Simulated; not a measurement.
With r²SCAN (plane waves, PAW), Cd in the hcp (Mg type) structure (P6_3/mmc) relaxes to a = 2.974 Å, c = 5.724 Å.

Electronic character: metallic (no gap).

Measured, for comparison: V (Å³/atom) 21.01 [static lattice; 0 K; as given in K. Lejaeghere, V. Van Speybroeck, G. Van Oost et al., Critical reviews in solid state and materials sciences (2013), arXiv:1204.2733] against 21.92. The calculation is for a static lattice.

The cell was relaxed with r²SCAN under the symmetry of its start. Axis ratios of metals converge slowly with the k-mesh, so a and c are less sure than the volume. Spin–orbit coupling is left out wherever it is not named.

Potentials: the earlier of the program's two PAW sets. The files were generated under PBE; for other functionals the program regenerates the frozen cores, and for LDA and PBEsol the local potential too.
